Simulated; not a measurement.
**Corundum Cr₂O₃, magnetic moment**

Reference value: 2.48 μB (measured, temperature not stated, site moment of the metal atom, spin plus orbital, antiferromagnet, our sources range from 2.44 to 2.76; as tabulated in Tran et al. (2020), arXiv:2004.04543).

What do LDA, BLYP, PBE, PBEsol, RPBE, PBE-D3(BJ), PBE-D4, rVV10, PBE+U, r²SCAN, HSE06, PBE0 give, and how far is each from the reference?


| level (code) | value (μB) | cell (Å³/atom) | difference (μB) |
|---|---|---|---|
| LDA | 1.88 | 8.86 | -0.60 |
| BLYP | 2.21 | 9.61 | -0.27 |
| PBE | 2.22 | 9.72 | -0.26 |
| PBEsol | 2.11 | 9.29 | -0.37 |
| RPBE | 2.24 | 9.61 | -0.24 |
| PBE-D3(BJ) | 2.19 | 9.55 | -0.29 |
| PBE-D4 | 2.18 | 9.47 | -0.30 |
| rVV10 | 2.21 | 9.85 | -0.27 |
| PBE+U | 2.46 | 10.09 | -0.02 |
| r²SCAN | 2.35 | 9.62 | -0.13 |
| HSE06 | 2.42 | 9.61 | -0.06 |
| PBE0 | 2.41 | 9.61 | -0.07 |

The levels aren't ranked against this reference (sources at odds).

Computed moments are spin moments: for ferromagnetic elements the cell's total per atom, else within a sphere about the site; measured ones can hold an orbital part. A site moment also depends on how space is divided between the atoms: with smooth weights in place of the sphere, PBE gives 2.38 μB and HSE06 2.58 μB, so the small differences in the table, and their signs, say little about a level. Other magnetic orders were not compared. Spin-polarised runs: LDA (opposed moments), BLYP (opposed moments), PBE (opposed moments), PBEsol (opposed moments), RPBE (opposed moments), PBE-D3(BJ) (opposed moments), PBE-D4 (opposed moments), rVV10 (opposed moments), PBE+U (opposed moments), r²SCAN (opposed moments), HSE06 (opposed moments), PBE0 (opposed moments). PBE+U takes U_eff Cr 3.7 eV. Values are at the level's own equilibrium cell; BLYP at the measured cell (atoms relaxed with PBEsol); RPBE at the measured cell (atoms relaxed with PBEsol); PBE0 at the measured cell (atoms relaxed with PBEsol). In relaxing with a D3(BJ) or D4 correction, the code warned that a distance lies near a switch of the dispersion term, which can move the cell. Cutoffs and k meshes differ between the levels. The program's density-functional and Hartree–Fock values are scalar-relativistic unless marked +SOC, with PAW data made under PBE.

Differences are worked out from the printed values.

The program is a code for electronic structure.
